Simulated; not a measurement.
# AlBH (quartet): wB97M-V, HSE06 over a scan of the distance B1–Al2, 6-31G, part 2 of 2

Gaussian basis; 6-31G, all electrons in the functionals. The steps go on from the part before.

### 13 HSE06, 1.513 Å

File in.yaml:

```yaml
crystal:
  periodic: [false, false, false]
  atoms:
    - {symbol: B, position_ang: [0.000000, 0.000000, -1.534333]}
    - {symbol: Al, position_ang: [0.000000, 0.000000, -0.021333]}
    - {symbol: H, position_ang: [0.000000, 0.000000, 1.555667]}
basis:
  gaussian: {orbitals: 6-31G}
magnetization: {spin_polarized: true, initial_magnetization: 3}
hamiltonian: {xc: {name: HSE06}}
```

On the command line:

```console
> dft run in.yaml --threads 1 --pin off --events-out ev --progress --plain --max-ram 2393MiB
```

What it wrote (excerpt; [...] marks lines left out):

```text
Functional definition: HSE06
  name "HSE06"
  cite "Heyd, Scuseria & Ernzerhof, J. Chem. Phys. 118, 8207 (2003) doi:10.1063/1.1564060"
  cite "Krukau, Vydrov, Izmaylov & Scuseria, J. Chem. Phys. 125, 224106 (2006) doi:10.1063/1.2404663"
  cite "Heyd & Scuseria, J. Chem. Phys. 120, 7274 (2004) doi:10.1063/1.1668634"
  cite "Ernzerhof & Perdew, J. Chem. Phys. 109, 3313 (1998) doi:10.1063/1.476928"
  cite "Perdew, Burke & Ernzerhof, Phys. Rev. Lett. 77, 3865 (1996) doi:10.1103/PhysRevLett.77.3865"
  parent pbe
[...]
  # The whole range is PBE's own exchange, as in plane waves. The composition of these papers is wPBEh.
[...]
296 factors; integrals over basis functions are off by at most 1.0e-4 eV
48 factors; integrals over basis functions are off by at most 6.1e-7 eV
[...]
mean field -7275.73462671 eV, -267.3783158616 hartree, gradient 6.3e-5 eV, S^2 3.751469; 0 other end points of the search recorded, 0 dependent functions left out
reference -7275.73466554 eV, -267.3783172885 hartree; 11, 8 occupied and 13, 16 virtual orbitals, 296 factors
Total energy: -7275.73466554 eV, -267.3783172885 hartree
```

It took 1.5 s on 1 thread of Arm Neoverse N1, shared host.

From the report: ⟨S²⟩ of the determinant 3.751 (pure quartet: 3.75).

### 14 HSE06, 1.785 Å

File in.yaml:

```yaml
crystal:
  periodic: [false, false, false]
  atoms:
    - {symbol: B, position_ang: [0.000000, 0.000000, 1.715667]}
    - {symbol: Al, position_ang: [0.000000, 0.000000, -0.069333]}
    - {symbol: H, position_ang: [0.000000, 0.000000, -1.646333]}
basis:
  gaussian: {orbitals: 6-31G}
magnetization: {spin_polarized: true, initial_magnetization: 3}
hamiltonian: {xc: {name: HSE06}}
```

The command is unchanged.

What it wrote (excerpt; [...] marks lines left out):

```text
Functional definition: HSE06
  name "HSE06"
  cite "Heyd, Scuseria & Ernzerhof, J. Chem. Phys. 118, 8207 (2003) doi:10.1063/1.1564060"
  cite "Krukau, Vydrov, Izmaylov & Scuseria, J. Chem. Phys. 125, 224106 (2006) doi:10.1063/1.2404663"
  cite "Heyd & Scuseria, J. Chem. Phys. 120, 7274 (2004) doi:10.1063/1.1668634"
  cite "Ernzerhof & Perdew, J. Chem. Phys. 109, 3313 (1998) doi:10.1063/1.476928"
  cite "Perdew, Burke & Ernzerhof, Phys. Rev. Lett. 77, 3865 (1996) doi:10.1103/PhysRevLett.77.3865"
  parent pbe
[...]
  # The whole range is PBE's own exchange, as in plane waves. The composition of these papers is wPBEh.
[...]
296 factors; integrals over basis functions are off by at most 1.2e-4 eV
49 factors; integrals over basis functions are off by at most 5.3e-7 eV
[...]
mean field -7278.58455409 eV, -267.4830487611 hartree, gradient 2.2e-5 eV, S^2 3.751577; 0 other end points of the search recorded, 0 dependent functions left out
reference -7278.58459373 eV, -267.4830502179 hartree; 11, 8 occupied and 13, 16 virtual orbitals, 296 factors
Total energy: -7278.58459373 eV, -267.4830502179 hartree
```

Wall time 1.5 s (1 thread of Arm Neoverse N1, shared host).

From the report: ⟨S²⟩ of the determinant 3.752 (pure quartet: 3.75).

### 15 HSE06, 1.937 Å

File in.yaml:

```yaml
crystal:
  periodic: [false, false, false]
  atoms:
    - {symbol: B, position_ang: [0.000000, 0.000000, 1.817000]}
    - {symbol: Al, position_ang: [0.000000, 0.000000, -0.120000]}
    - {symbol: H, position_ang: [0.000000, 0.000000, -1.697000]}
basis:
  gaussian: {orbitals: 6-31G}
magnetization: {spin_polarized: true, initial_magnetization: 3}
hamiltonian: {xc: {name: HSE06}}
```

Launched as before.

What it wrote (excerpt; [...] marks lines left out):

```text
Functional definition: HSE06
  name "HSE06"
  cite "Heyd, Scuseria & Ernzerhof, J. Chem. Phys. 118, 8207 (2003) doi:10.1063/1.1564060"
  cite "Krukau, Vydrov, Izmaylov & Scuseria, J. Chem. Phys. 125, 224106 (2006) doi:10.1063/1.2404663"
  cite "Heyd & Scuseria, J. Chem. Phys. 120, 7274 (2004) doi:10.1063/1.1668634"
  cite "Ernzerhof & Perdew, J. Chem. Phys. 109, 3313 (1998) doi:10.1063/1.476928"
  cite "Perdew, Burke & Ernzerhof, Phys. Rev. Lett. 77, 3865 (1996) doi:10.1103/PhysRevLett.77.3865"
  parent pbe
[...]
  # The whole range is PBE's own exchange, as in plane waves. The composition of these papers is wPBEh.
[...]
296 factors; integrals over basis functions are off by at most 1.3e-4 eV
49 factors; integrals over basis functions are off by at most 4.2e-7 eV
[...]
mean field -7278.91404797 eV, -267.4951574378 hartree, gradient 4.3e-5 eV, S^2 3.751932; 0 other end points of the search recorded, 0 dependent functions left out
reference -7278.91408883 eV, -267.4951589393 hartree; 11, 8 occupied and 13, 16 virtual orbitals, 296 factors
Total energy: -7278.91408883 eV, -267.4951589393 hartree
```

Run time: 1.5 s. Hardware: 1 thread of Arm Neoverse N1, shared host.

From the report: ⟨S²⟩ of the determinant 3.752 (pure quartet: 3.75).

### 16 HSE06, 2.169 Å

File in.yaml:

```yaml
crystal:
  periodic: [false, false, false]
  atoms:
    - {symbol: B, position_ang: [0.000000, 0.000000, 1.971667]}
    - {symbol: Al, position_ang: [0.000000, 0.000000, -0.197333]}
    - {symbol: H, position_ang: [0.000000, 0.000000, -1.774333]}
basis:
  gaussian: {orbitals: 6-31G}
magnetization: {spin_polarized: true, initial_magnetization: 3}
hamiltonian: {xc: {name: HSE06}}
```

The command is unchanged.

What it wrote (excerpt; [...] marks lines left out):

```text
Functional definition: HSE06
  name "HSE06"
  cite "Heyd, Scuseria & Ernzerhof, J. Chem. Phys. 118, 8207 (2003) doi:10.1063/1.1564060"
  cite "Krukau, Vydrov, Izmaylov & Scuseria, J. Chem. Phys. 125, 224106 (2006) doi:10.1063/1.2404663"
  cite "Heyd & Scuseria, J. Chem. Phys. 120, 7274 (2004) doi:10.1063/1.1668634"
  cite "Ernzerhof & Perdew, J. Chem. Phys. 109, 3313 (1998) doi:10.1063/1.476928"
  cite "Perdew, Burke & Ernzerhof, Phys. Rev. Lett. 77, 3865 (1996) doi:10.1103/PhysRevLett.77.3865"
  parent pbe
[...]
  # The whole range is PBE's own exchange, as in plane waves. The composition of these papers is wPBEh.
[...]
296 factors; integrals over basis functions are off by at most 1.4e-4 eV
49 factors; integrals over basis functions are off by at most 3.4e-7 eV
[...]
mean field -7278.63807354 eV, -267.4850155645 hartree, gradient 8.7e-5 eV, S^2 3.753777; 0 other end points of the search recorded, 0 dependent functions left out
reference -7278.63811453 eV, -267.4850170710 hartree; 11, 8 occupied and 13, 16 virtual orbitals, 296 factors
Total energy: -7278.63811453 eV, -267.4850170710 hartree
```

Run time: 1.6 s. Hardware: 1 thread of Arm Neoverse N1, shared host.

From the report: ⟨S²⟩ of the determinant 3.754 (pure quartet: 3.75).

From 1.937 Å: +6.4 kcal/mol.

### 17 HSE06, 2.370 Å

File in.yaml:

```yaml
crystal:
  periodic: [false, false, false]
  atoms:
    - {symbol: B, position_ang: [0.000000, 0.000000, 2.105667]}
    - {symbol: Al, position_ang: [0.000000, 0.000000, -0.264333]}
    - {symbol: H, position_ang: [0.000000, 0.000000, -1.841333]}
basis:
  gaussian: {orbitals: 6-31G}
magnetization: {spin_polarized: true, initial_magnetization: 3}
hamiltonian: {xc: {name: HSE06}}
```

The command is unchanged.

What it wrote (excerpt; [...] marks lines left out):

```text
Functional definition: HSE06
  name "HSE06"
  cite "Heyd, Scuseria & Ernzerhof, J. Chem. Phys. 118, 8207 (2003) doi:10.1063/1.1564060"
  cite "Krukau, Vydrov, Izmaylov & Scuseria, J. Chem. Phys. 125, 224106 (2006) doi:10.1063/1.2404663"
  cite "Heyd & Scuseria, J. Chem. Phys. 120, 7274 (2004) doi:10.1063/1.1668634"
  cite "Ernzerhof & Perdew, J. Chem. Phys. 109, 3313 (1998) doi:10.1063/1.476928"
  cite "Perdew, Burke & Ernzerhof, Phys. Rev. Lett. 77, 3865 (1996) doi:10.1103/PhysRevLett.77.3865"
  parent pbe
[...]
  # The whole range is PBE's own exchange, as in plane waves. The composition of these papers is wPBEh.
[...]
296 factors; integrals over basis functions are off by at most 1.4e-4 eV
49 factors; integrals over basis functions are off by at most 3.5e-7 eV
[...]
mean field -7278.06984644 eV, -267.4641336036 hartree, gradient 1.6e-5 eV, S^2 3.757851; 1 other end points of the search recorded, 0 dependent functions left out
reference -7278.06988668 eV, -267.4641350825 hartree; 11, 8 occupied and 13, 16 virtual orbitals, 296 factors
Total energy: -7278.06988668 eV, -267.4641350825 hartree
```

It took 1.8 s on 1 thread of Arm Neoverse N1, shared host.

From the report: ⟨S²⟩ of the determinant 3.758 (pure quartet: 3.75).

From 1.937 Å: +19.5 kcal/mol.

### 18 HSE06, 2.698 Å

File in.yaml:

```yaml
crystal:
  periodic: [false, false, false]
  atoms:
    - {symbol: B, position_ang: [0.000000, 0.000000, 2.324333]}
    - {symbol: Al, position_ang: [0.000000, 0.000000, -0.373667]}
    - {symbol: H, position_ang: [0.000000, 0.000000, -1.950667]}
basis:
  gaussian: {orbitals: 6-31G}
magnetization: {spin_polarized: true, initial_magnetization: 3}
hamiltonian: {xc: {name: HSE06}}
```

The command is unchanged.

What it wrote (excerpt; [...] marks lines left out):

```text
Functional definition: HSE06
  name "HSE06"
  cite "Heyd, Scuseria & Ernzerhof, J. Chem. Phys. 118, 8207 (2003) doi:10.1063/1.1564060"
  cite "Krukau, Vydrov, Izmaylov & Scuseria, J. Chem. Phys. 125, 224106 (2006) doi:10.1063/1.2404663"
  cite "Heyd & Scuseria, J. Chem. Phys. 120, 7274 (2004) doi:10.1063/1.1668634"
  cite "Ernzerhof & Perdew, J. Chem. Phys. 109, 3313 (1998) doi:10.1063/1.476928"
  cite "Perdew, Burke & Ernzerhof, Phys. Rev. Lett. 77, 3865 (1996) doi:10.1103/PhysRevLett.77.3865"
  parent pbe
[...]
  # The whole range is PBE's own exchange, as in plane waves. The composition of these papers is wPBEh.
[...]
296 factors; integrals over basis functions are off by at most 1.5e-4 eV
49 factors; integrals over basis functions are off by at most 3.6e-7 eV
[...]
mean field -7277.06450691 eV, -267.4271880574 hartree, gradient 1.1e-5 eV, S^2 3.767908; 3 other end points of the search recorded, 0 dependent functions left out
reference -7277.06454640 eV, -267.4271895088 hartree; 11, 8 occupied and 13, 16 virtual orbitals, 296 factors
Total energy: -7277.06454640 eV, -267.4271895088 hartree
```

Wall time 2.1 s (1 thread of Arm Neoverse N1, shared host).

From the report: ⟨S²⟩ of the determinant 3.768 (pure quartet: 3.75).

From 1.937 Å: +42.7 kcal/mol.

### 19 HSE06, 3.167 Å

File in.yaml:

```yaml
crystal:
  periodic: [false, false, false]
  atoms:
    - {symbol: B, position_ang: [0.000000, 0.000000, 2.637000]}
    - {symbol: Al, position_ang: [0.000000, 0.000000, -0.530000]}
    - {symbol: H, position_ang: [0.000000, 0.000000, -2.107000]}
basis:
  gaussian: {orbitals: 6-31G}
magnetization: {spin_polarized: true, initial_magnetization: 3}
hamiltonian: {xc: {name: HSE06}}
```

Launched as before.

What it wrote (excerpt; [...] marks lines left out):

```text
Functional definition: HSE06
  name "HSE06"
  cite "Heyd, Scuseria & Ernzerhof, J. Chem. Phys. 118, 8207 (2003) doi:10.1063/1.1564060"
  cite "Krukau, Vydrov, Izmaylov & Scuseria, J. Chem. Phys. 125, 224106 (2006) doi:10.1063/1.2404663"
  cite "Heyd & Scuseria, J. Chem. Phys. 120, 7274 (2004) doi:10.1063/1.1668634"
  cite "Ernzerhof & Perdew, J. Chem. Phys. 109, 3313 (1998) doi:10.1063/1.476928"
  cite "Perdew, Burke & Ernzerhof, Phys. Rev. Lett. 77, 3865 (1996) doi:10.1103/PhysRevLett.77.3865"
  parent pbe
[...]
  # The whole range is PBE's own exchange, as in plane waves. The composition of these papers is wPBEh.
[...]
296 factors; integrals over basis functions are off by at most 1.5e-4 eV
49 factors; integrals over basis functions are off by at most 3.8e-7 eV
[...]
mean field -7276.08137608 eV, -267.3910586657 hartree, gradient 9.3e-6 eV, S^2 3.764164; 11 other end points of the search recorded, 0 dependent functions left out
reference -7276.08141663 eV, -267.3910601562 hartree; 11, 8 occupied and 13, 16 virtual orbitals, 296 factors
Total energy: -7276.08141663 eV, -267.3910601562 hartree
```

It took 7 s on 1 thread of Arm Neoverse N1, shared host.

From the report: ⟨S²⟩ of the determinant 3.764 (pure quartet: 3.75).

From 1.937 Å: +65.3 kcal/mol.

### 20 HSE06, 3.660 Å

File in.yaml:

```yaml
crystal:
  periodic: [false, false, false]
  atoms:
    - {symbol: B, position_ang: [0.000000, 0.000000, 2.965667]}
    - {symbol: Al, position_ang: [0.000000, 0.000000, -0.694333]}
    - {symbol: H, position_ang: [0.000000, 0.000000, -2.271333]}
basis:
  gaussian: {orbitals: 6-31G}
magnetization: {spin_polarized: true, initial_magnetization: 3}
hamiltonian: {xc: {name: HSE06}}
```

Same command.

What it wrote (excerpt; [...] marks lines left out):

```text
Functional definition: HSE06
  name "HSE06"
  cite "Heyd, Scuseria & Ernzerhof, J. Chem. Phys. 118, 8207 (2003) doi:10.1063/1.1564060"
  cite "Krukau, Vydrov, Izmaylov & Scuseria, J. Chem. Phys. 125, 224106 (2006) doi:10.1063/1.2404663"
  cite "Heyd & Scuseria, J. Chem. Phys. 120, 7274 (2004) doi:10.1063/1.1668634"
  cite "Ernzerhof & Perdew, J. Chem. Phys. 109, 3313 (1998) doi:10.1063/1.476928"
  cite "Perdew, Burke & Ernzerhof, Phys. Rev. Lett. 77, 3865 (1996) doi:10.1103/PhysRevLett.77.3865"
  parent pbe
[...]
  # The whole range is PBE's own exchange, as in plane waves. The composition of these papers is wPBEh.
[...]
296 factors; integrals over basis functions are off by at most 1.5e-4 eV
50 factors; integrals over basis functions are off by at most 4.3e-7 eV
[...]
mean field -7275.70986760 eV, -267.3774059811 hartree, gradient 7.0e-6 eV, S^2 3.754389; 5 other end points of the search recorded, 0 dependent functions left out
reference -7275.70990720 eV, -267.3774074362 hartree; 11, 8 occupied and 13, 16 virtual orbitals, 296 factors
Total energy: -7275.70990720 eV, -267.3774074362 hartree
```

It took 5 s on 1 thread of Arm Neoverse N1, shared host.

From the report: ⟨S²⟩ of the determinant 3.754 (pure quartet: 3.75).

From 1.937 Å: +73.9 kcal/mol.

### 21 HSE06, 4.291 Å

File in.yaml:

```yaml
crystal:
  periodic: [false, false, false]
  atoms:
    - {symbol: B, position_ang: [0.000000, 0.000000, 3.386333]}
    - {symbol: Al, position_ang: [0.000000, 0.000000, -0.904667]}
    - {symbol: H, position_ang: [0.000000, 0.000000, -2.481667]}
basis:
  gaussian: {orbitals: 6-31G}
magnetization: {spin_polarized: true, initial_magnetization: 3}
hamiltonian: {xc: {name: HSE06}}
```

Launched as before.

What it wrote (excerpt; [...] marks lines left out):

```text
Functional definition: HSE06
  name "HSE06"
  cite "Heyd, Scuseria & Ernzerhof, J. Chem. Phys. 118, 8207 (2003) doi:10.1063/1.1564060"
  cite "Krukau, Vydrov, Izmaylov & Scuseria, J. Chem. Phys. 125, 224106 (2006) doi:10.1063/1.2404663"
  cite "Heyd & Scuseria, J. Chem. Phys. 120, 7274 (2004) doi:10.1063/1.1668634"
  cite "Ernzerhof & Perdew, J. Chem. Phys. 109, 3313 (1998) doi:10.1063/1.476928"
  cite "Perdew, Burke & Ernzerhof, Phys. Rev. Lett. 77, 3865 (1996) doi:10.1103/PhysRevLett.77.3865"
  parent pbe
[...]
  # The whole range is PBE's own exchange, as in plane waves. The composition of these papers is wPBEh.
[...]
296 factors; integrals over basis functions are off by at most 1.5e-4 eV
50 factors; integrals over basis functions are off by at most 4.5e-7 eV
[...]
mean field -7275.58107937 eV, -267.3726731008 hartree, gradient 1.7e-6 eV, S^2 3.751788; 7 other end points of the search recorded, 0 dependent functions left out
reference -7275.58112144 eV, -267.3726746469 hartree; 11, 8 occupied and 13, 16 virtual orbitals, 296 factors
Total energy: -7275.58112144 eV, -267.3726746469 hartree
```

Wall time 8.5 s (1 thread of Arm Neoverse N1, shared host).

From the report: ⟨S²⟩ of the determinant 3.752 (pure quartet: 3.75).

From 1.937 Å: +76.9 kcal/mol.

### 22 HSE06, 5.285 Å

File in.yaml:

```yaml
crystal:
  periodic: [false, false, false]
  atoms:
    - {symbol: B, position_ang: [0.000000, 0.000000, 4.049000]}
    - {symbol: Al, position_ang: [0.000000, 0.000000, -1.236000]}
    - {symbol: H, position_ang: [0.000000, 0.000000, -2.813000]}
basis:
  gaussian: {orbitals: 6-31G}
magnetization: {spin_polarized: true, initial_magnetization: 3}
hamiltonian: {xc: {name: HSE06}}
```

Same command.

What it wrote (excerpt; [...] marks lines left out):

```text
Functional definition: HSE06
  name "HSE06"
  cite "Heyd, Scuseria & Ernzerhof, J. Chem. Phys. 118, 8207 (2003) doi:10.1063/1.1564060"
  cite "Krukau, Vydrov, Izmaylov & Scuseria, J. Chem. Phys. 125, 224106 (2006) doi:10.1063/1.2404663"
  cite "Heyd & Scuseria, J. Chem. Phys. 120, 7274 (2004) doi:10.1063/1.1668634"
  cite "Ernzerhof & Perdew, J. Chem. Phys. 109, 3313 (1998) doi:10.1063/1.476928"
  cite "Perdew, Burke & Ernzerhof, Phys. Rev. Lett. 77, 3865 (1996) doi:10.1103/PhysRevLett.77.3865"
  parent pbe
[...]
  # The whole range is PBE's own exchange, as in plane waves. The composition of these papers is wPBEh.
[...]
296 factors; integrals over basis functions are off by at most 3.3e-4 eV
50 factors; integrals over basis functions are off by at most 5.9e-7 eV
[...]
mean field -7275.55677334 eV, -267.3717798706 hartree, gradient 7.0e-6 eV, S^2 3.751535; 3 other end points of the search recorded, 0 dependent functions left out
reference -7275.55681708 eV, -267.3717814783 hartree; 11, 8 occupied and 13, 16 virtual orbitals, 296 factors
Total energy: -7275.55681708 eV, -267.3717814783 hartree
```

It took 3.8 s on 1 thread of Arm Neoverse N1, shared host.

From the report: ⟨S²⟩ of the determinant 3.752 (pure quartet: 3.75).

From 1.937 Å: +77.4 kcal/mol.

### 23 HSE06, 6.685 Å

File in.yaml:

```yaml
crystal:
  periodic: [false, false, false]
  atoms:
    - {symbol: B, position_ang: [0.000000, 0.000000, -4.982333]}
    - {symbol: Al, position_ang: [0.000000, 0.000000, 1.702667]}
    - {symbol: H, position_ang: [0.000000, 0.000000, 3.279667]}
basis:
  gaussian: {orbitals: 6-31G}
magnetization: {spin_polarized: true, initial_magnetization: 3}
hamiltonian: {xc: {name: HSE06}}
```

Same command.

What it wrote (excerpt; [...] marks lines left out):

```text
Functional definition: HSE06
  name "HSE06"
  cite "Heyd, Scuseria & Ernzerhof, J. Chem. Phys. 118, 8207 (2003) doi:10.1063/1.1564060"
  cite "Krukau, Vydrov, Izmaylov & Scuseria, J. Chem. Phys. 125, 224106 (2006) doi:10.1063/1.2404663"
  cite "Heyd & Scuseria, J. Chem. Phys. 120, 7274 (2004) doi:10.1063/1.1668634"
  cite "Ernzerhof & Perdew, J. Chem. Phys. 109, 3313 (1998) doi:10.1063/1.476928"
  cite "Perdew, Burke & Ernzerhof, Phys. Rev. Lett. 77, 3865 (1996) doi:10.1103/PhysRevLett.77.3865"
  parent pbe
[...]
  # The whole range is PBE's own exchange, as in plane waves. The composition of these papers is wPBEh.
[...]
296 factors; integrals over basis functions are off by at most 1.5e-4 eV
50 factors; integrals over basis functions are off by at most 7.1e-7 eV
[...]
mean field -7275.53589625 eV, -267.3710126517 hartree, gradient 1.1e-6 eV, S^2 3.751509; 5 other end points of the search recorded, 0 dependent functions left out
reference -7275.53594175 eV, -267.3710143240 hartree; 11, 8 occupied and 13, 16 virtual orbitals, 296 factors
Total energy: -7275.53594175 eV, -267.3710143240 hartree
```

Wall time 3.9 s (1 thread of Arm Neoverse N1, shared host).

From the report: ⟨S²⟩ of the determinant 3.752 (pure quartet: 3.75).

From 1.937 Å: +77.9 kcal/mol.

### 24 Against the wave-function levels

The yardstick is full CI for this spin, exact in this basis with these frozen cores. It comes from earlier runs at the same points. Energies in kcal/mol, counted from 1.937 Å; blanks weren't run or aren't comparable.

```tsv
level	1.513 Å	1.785 Å	1.937 Å	2.169 Å	2.370 Å	2.698 Å	3.167 Å	3.660 Å	4.291 Å	5.285 Å	6.685 Å
FCI	79.3	9.5	0.0	3.6	14.2	33.6	51.7	58.5	60.7	61.3	61.7
wB97M-V	70.3	6.5	0.0	8.0	22.4	46.6	65.4	71.0	72.8	73.0	73.5
HSE06	73.3	7.6	0.0	6.4	19.5	42.7	65.3	73.9	76.9	77.4	77.9
```

Largest miss and mean time a point (FCI took 13 s a point; shared hosts):

```tsv
level	largest miss (kcal/mol)	where	time a point
wB97M-V	+13.7	3.167 Å	14 s
HSE06	+16.2	6.685 Å	3.5 s
```

### 25 Summary of results

The summary covers parts 1 to 2.

| quantity | value |
| --- | --- |
| span of the FCI curve | 79.3 kcal/mol |
| largest miss, wB97M-V | +13.7 kcal/mol (3.167 Å) |
| largest miss, HSE06 | +16.2 kcal/mol (6.685 Å) |

In words: Of the functionals, wB97M-V keep the smallest largest miss at the points compared (at most 13.7 kcal/mol) and HSE06 strays most (16.2 kcal/mol, at 6.685 Å). Functionals and the yardstick converge differently with the basis, so part of each miss in 6-31G is the basis.
